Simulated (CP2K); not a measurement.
**C3H4O (SMILES O=C1CC1): BLYP-D3(BJ)/DZVP-MOLOPT-SR-GTH (core potential)**

What is the vertical ionisation energy of C3H4O at BLYP-D3(BJ)/DZVP-MOLOPT-SR-GTH (core potential)? 

The calculation is run with CP2K 2026.2.

1 further run of the same task is left out (it didn't finish).

**Measured values to compare with.**

From NIST CCCBDB, for the gas: dipole moment 2.67 D.

The results are compared with them further down.

## (1) The system as given

C3H4O: 8 atoms, total charge 0, spin state singlet. As SMILES, `O=C1CC1`. Geometry: relaxed at PBE0-D4/def2-TZVP.

Bond lengths: O1–C2 1.191 Å, C2–C3 1.461 Å, C2–C4 1.461 Å, C3–C4 1.559 Å, C3–H5 1.085 Å, C3–H6 1.085 Å, C4–H7 1.085 Å, C4–H8 1.085 Å. Some angles: O1–C2–C3 147.8°, O1–C2–C4 147.8°, C3–C2–C4 64.5°, C2–C3–C4 57.8°, C2–C4–C3 57.8°, C2–C3–H5 118.8°, C2–C3–H6 118.8°, C4–C3–H5 117.6°, C4–C3–H6 117.6°, C2–C4–H7 118.8°.

## (2) The energy at BLYP-D3(BJ)/DZVP-MOLOPT-SR-GTH (core potential)

run.inp

```
&GLOBAL
    PROJECT run
    RUN_TYPE ENERGY
    PRINT_LEVEL MEDIUM
&END

&FORCE_EVAL
    METHOD QS
    &DFT
        BASIS_SET_FILE_NAME BASIS_MOLOPT
        POTENTIAL_FILE_NAME GTH_POTENTIALS
        # Quickstep
        &QS
            METHOD GPW
            EPS_DEFAULT 1.0E-10
        &END
        &MGRID
            CUTOFF 400
            REL_CUTOFF 50
            NGRIDS 4
        &END
        &POISSON
            PERIODIC NONE
            POISSON_SOLVER MULTIPOLE
        &END
        &SCF
            SCF_GUESS ATOMIC
            EPS_SCF 1.0E-06
            MAX_SCF 30
            &OT
                MINIMIZER CG
                PRECONDITIONER FULL_ALL
            &END
            &OUTER_SCF
                EPS_SCF 1.0E-06
                MAX_SCF 5
            &END
        &END
        # functional
        &XC
            &XC_FUNCTIONAL BLYP
            &END
            &VDW_POTENTIAL
                POTENTIAL_TYPE PAIR_POTENTIAL
                &PAIR_POTENTIAL
                    TYPE DFTD3(BJ)
                    PARAMETER_FILE_NAME dftd3.dat
                    REFERENCE_FUNCTIONAL BLYP
                    R_CUTOFF 15
                &END
            &END
        &END
        &PRINT
            &MOMENTS
                PERIODIC F
                REFERENCE COM
                MAX_MOMENT 1
            &END
            &MO_CUBES
                NLUMO 3
                NHOMO -1
                WRITE_CUBE F
            &END
            &HIRSHFELD OFF
            &END
        &END
    &END
    # structure
    &SUBSYS
        &CELL
            ABC 10.1 9.9 9.2
            PERIODIC NONE
        &END
        &COORD
            O      3.481835     5.604640     5.677440
            C      4.530645     5.318760     5.191720
            C      5.879225     5.744330     4.823610
            C      5.359405     4.299730     4.551390
            H      6.004225     6.403000     3.970400
            H      6.618165     5.873490     5.607660
            H      5.148995     4.026490     3.522560
            H      5.763045     3.497000     5.159780
        &END
        &KIND O
            BASIS_SET DZVP-MOLOPT-SR-GTH-q6
            POTENTIAL GTH-BLYP-q6
        &END
        &KIND C
            BASIS_SET DZVP-MOLOPT-SR-GTH-q4
            POTENTIAL GTH-BLYP-q4
        &END
        &KIND H
            BASIS_SET DZVP-MOLOPT-SR-GTH-q1
            POTENTIAL GTH-BLYP-q1
        &END
    &END
&END
```

Started as:

```console
$ OMP_NUM_THREADS=1 cp2k.psmp -i run.inp > run.out 2>&1
```

What it wrote:

```text
CP2K| version string:                                       CP2K version 2026.2
[...]
 GLOBAL| Method name                                                        CP2K
[...]
 GLOBAL| Run type                                                         ENERGY
[...]
 DFT| Spin restricted Kohn-Sham (RKS) calculation                            RKS
 DFT| Multiplicity                                                             1
[...]
 DFT| Charge                                                                   0
[...]
 FUNCTIONAL| BECKE88:
 FUNCTIONAL| LYP:
[...]
 QS| Method:                                                                 GPW
[...]
 QS| Density cutoff [a.u.]:                                                200.0
[...]
 QS| Relative density cutoff [a.u.]:                                        25.0
[...]
                             - Atoms:                                          8
[...]
                             - Spherical basis functions:                     72
[...]
 Number of electrons:                                                         22
[...]
     1 OT CG       0.15E+00    0.7     0.15391994       -33.2753249753 -3.33E+01
[...]
    28 OT CG       0.13E+00    0.7     0.00000071       -35.3200988044 -8.77E-11
  *** SCF run converged in    28 steps ***
[...]
  Overlap energy of the core charge distribution:               0.00000219253209
  Self energy of the core charge distribution:                -87.41453130523821
  Core Hamiltonian energy:                                     26.57944046089455
  Hartree energy:                                              35.59281278360167
  Exchange-correlation energy:                                -10.06831585220994
  Dispersion energy:                                           -0.00950708394645
  Total energy:                                               -35.32009880436630
[...]
                     Mulliken Population Analysis
 #  Atom  Element  Kind  Atomic population                           Net charge
       1     O        1          6.323169                             -0.323169
       2     C        2          3.661722                              0.338278
       3     C        2          4.138247                             -0.138247
       4     C        2          4.138149                             -0.138149
       5     H        3          0.934692                              0.065308
       6     H        3          0.934731                              0.065269
       7     H        3          0.934729                              0.065271
       8     H        3          0.934562                              0.065438
 # Total charge                             22.000000                  0.000000
[...]
  Dipole moment [Debye]
    X=  0.2476860E+01 Y= -0.6780517E+00 Z= -0.1150053E+01  Total=      2.8137542
[...]
 HOMO - LUMO gap [eV] :    3.620609
 ENERGY| Total FORCE_EVAL ( QS ) energy [hartree]            -35.320098804366303
[...]
```

Run time: 31 s. Hardware: 1 thread of Arm Neoverse V2, shared host; peak memory 0.77 GiB.

## (3) The doublet cation at the same level

molecule.xyz

```xyz
8

O     -1.866360     0.508710     0.864370
C     -0.817550     0.222830     0.378650
C      0.531030     0.648400     0.010540
C      0.011210    -0.796200    -0.261680
H      0.656030     1.307070    -0.842670
H      1.269970     0.777560     0.794590
H     -0.199200    -1.069440    -1.290510
H      0.414850    -1.598930     0.346710
```

gas.inp

```
&GLOBAL
    PROJECT gas
    RUN_TYPE ENERGY
    PRINT_LEVEL MEDIUM
&END GLOBAL

&FORCE_EVAL
    METHOD QS
    &DFT
        BASIS_SET_FILE_NAME BASIS_MOLOPT
        POTENTIAL_FILE_NAME GTH_POTENTIALS
        CHARGE 1
        MULTIPLICITY 2
        SPIN_POLARIZED T
        # Quickstep
        &QS
            METHOD GPW
            EPS_DEFAULT 1.0E-10
        &END QS
        # real-space grids
        &MGRID
            CUTOFF 400
            REL_CUTOFF 50
            NGRIDS 4
        &END MGRID
        &POISSON
            PERIODIC NONE
            POISSON_SOLVER MULTIPOLE
        &END POISSON
        # SCF settings
        &SCF
            SCF_GUESS ATOMIC
            EPS_SCF 1.0E-06
            MAX_SCF 30
            &OT
                MINIMIZER CG
                PRECONDITIONER FULL_ALL
            &END OT
            &OUTER_SCF
                EPS_SCF 1.0E-06
                MAX_SCF 8
            &END OUTER_SCF
        &END SCF
        &XC
            &XC_FUNCTIONAL BLYP
            &END XC_FUNCTIONAL
            &VDW_POTENTIAL
                POTENTIAL_TYPE PAIR_POTENTIAL
                &PAIR_POTENTIAL
                    TYPE DFTD3(BJ)
                    PARAMETER_FILE_NAME dftd3.dat
                    REFERENCE_FUNCTIONAL BLYP
                    R_CUTOFF 15
                &END PAIR_POTENTIAL
            &END VDW_POTENTIAL
        &END XC
        # extra output
        &PRINT
            &MOMENTS
                PERIODIC F
                REFERENCE COM
                MAX_MOMENT 1
            &END MOMENTS
            &MO_CUBES
                NLUMO 3
                NHOMO -1
                WRITE_CUBE F
            &END MO_CUBES
            &HIRSHFELD OFF
            &END HIRSHFELD
        &END PRINT
    &END DFT
    # atoms, cell and kinds
    &SUBSYS
        &CELL
            ABC 10.1 9.9 9.2
            PERIODIC NONE
        &END CELL
        &TOPOLOGY
            COORD_FILE_NAME molecule.xyz
            COORD_FILE_FORMAT XYZ
            &CENTER_COORDINATES
            &END CENTER_COORDINATES
        &END TOPOLOGY
        &KIND O
            BASIS_SET DZVP-MOLOPT-SR-GTH-q6
            POTENTIAL GTH-BLYP-q6
        &END KIND
        &KIND C
            BASIS_SET DZVP-MOLOPT-SR-GTH-q4
            POTENTIAL GTH-BLYP-q4
        &END KIND
        &KIND H
            BASIS_SET DZVP-MOLOPT-SR-GTH-q1
            POTENTIAL GTH-BLYP-q1
        &END KIND
    &END SUBSYS
&END FORCE_EVAL
```

Started as:

```console
$ OMP_NUM_THREADS=1 cp2k.psmp -i gas.inp > gas.out 2>&1
```

What it wrote, shortened:

```text
CP2K| version string:                                       CP2K version 2026.2
[...]
 GLOBAL| Method name                                                        CP2K
[...]
 GLOBAL| Run type                                                         ENERGY
[...]
 DFT| Spin unrestricted (spin-polarized) Kohn-Sham calculation               UKS
 DFT| Multiplicity                                                             2
[...]
 DFT| Charge                                                                   1
[...]
 FUNCTIONAL| BECKE88:
 FUNCTIONAL| LYP:
[...]
 QS| Method:                                                                 GPW
[...]
 QS| Density cutoff [a.u.]:                                                200.0
[...]
 QS| Relative density cutoff [a.u.]:                                        25.0
[...]
                             - Atoms:                                          8
[...]
                             - Spherical basis functions:                     72
[...]
 Number of electrons:                                                         11
[...]
     1 OT CG       0.15E+00    1.3     0.09009144       -33.0142317252 -3.30E+01
[...]
    30 OT CG       0.23E+00    1.4     0.00000092       -34.9852228561 -2.57E-10
  *** SCF run converged in    30 steps ***
[...]
  Overlap energy of the core charge distribution:               0.00000219253209
  Self energy of the core charge distribution:                -87.41453130523821
  Core Hamiltonian energy:                                     26.04950747605321
  Hartree energy:                                              36.07554521217023
  Exchange-correlation energy:                                 -9.68623934770397
  Dispersion energy:                                           -0.00950708394645
  Total energy:                                               -34.98522285613311
[...]
                     Mulliken Population Analysis
 #  Atom  Element  Kind  Atomic population (alpha,beta) Net charge  Spin moment
       1     O        1         3.268498     2.702995     0.028506     0.565503
       2     C        2         1.802041     1.756126     0.441833     0.045914
       3     C        2         2.070440     1.889017     0.040542     0.181423
[...]
  Dipole moment [Debye]
    X=  0.2693335E+01 Y= -0.7355138E+00 Z= -0.1251044E+01  Total=      3.0594354
[...]
 HOMO - LUMO gap [eV] :    2.322454
 ENERGY| Total FORCE_EVAL ( QS ) energy [hartree]            -34.985222856133106
[...]
```

Run time: 65 s. Hardware: 1 thread of Arm Neoverse V2, shared host; peak memory 0.99 GiB.

## (4) Outcome

At BLYP-D3(BJ)/DZVP-MOLOPT-SR-GTH (core potential):

| quantity | value |
| --- | --- |
| singlet C3H4O: total energy | -35.32010 Eh |
| singlet C3H4O: dipole moment | 2.81 D |
| singlet C3H4O: HOMO energy | -5.35 eV |
| singlet C3H4O: LUMO energy | -1.73 eV |
| singlet C3H4O: HOMO–LUMO gap | 3.62 eV |
| singlet C3H4O: dispersion energy | -24.96 kJ/mol |
| doublet cation: total energy | -34.98522 Eh |
| doublet cation: HOMO energy (highest over α and β) | -14.40 eV |
| doublet cation: LUMO energy (lowest over α and β) | -12.84 eV |
| doublet cation: dispersion energy | -24.96 kJ/mol |
| doublet cation: ⟨S²⟩ | 0.754 |
| vertical ionisation energy (to the doublet cation) | 9.112 eV |

Removing an electron at fixed nuclei costs 9.11 eV (210 kcal/mol). −ε(HOMO) before ionisation, 5.35 eV, is 3.76 eV below this ionisation energy. At BLYP-D3(BJ)/DZVP-MOLOPT-SR-GTH: The measured dipole moment is 2.67 D (NIST CCCBDB); the computed value is 0.14 D (5 %) too high.
